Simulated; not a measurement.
For rock-salt MgSe, PBE-D3(BJ) (PAW) gives:

| Property | Value |
|---|---|
| lattice constant a | 5.424 Å |
| enthalpy of formation | -1.302 eV/atom |

### Question
What does HSE06 (PAW) give for the same quantities?

### Answer

- lattice constant a: 5.465 Å (increases by 0.8 %)
- formation enthalpy: -1.402 eV/atom (moves by -0.100 eV/atom)

For comparison: lattice constant a 5.46 Å (measured, room temperature, no zero-point or thermal correction; as tabulated in Lucero et al. (2012), arXiv:1111.4515); formation enthalpy -1.52 eV/atom (measured, 298 K, no zero-point or thermal correction; as tabulated in Zhang et al. (2018), doi:10.1038/s41524-018-0065-z).

Changes are worked out from the printed values.

Unless a cell is named, each level is at its own relaxed cell (PBE-D3(BJ) 19.95, HSE06 20.40 Å³/atom).

Caveats: exact exchange on metals is sensitive to the k mesh and can open a false gap (HSE06). The program's density-functional and Hartree–Fock values are scalar-relativistic unless marked +SOC, with PAW data made under PBE.
